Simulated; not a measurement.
Task: TiCo (CsCl type, Pm-3m) is relaxed with PBE (plane waves, PAW). What lattice parameters of the conventional cell result?

Result: a = 2.986 Å.

Measured, for comparison: a (Å) 2.995 [room temperature; as given in arXiv:1910.09660] against 2.986. The calculation is for a static lattice.

The cell was relaxed with PBE under the symmetry of its start. The final state is ferromagnetic, chosen from 3 collinear starts compared on coarse meshes (ties went to the first, and starts can fall back to one state), not a proven ground state.

Potentials: the later of the program's two PAW sets.
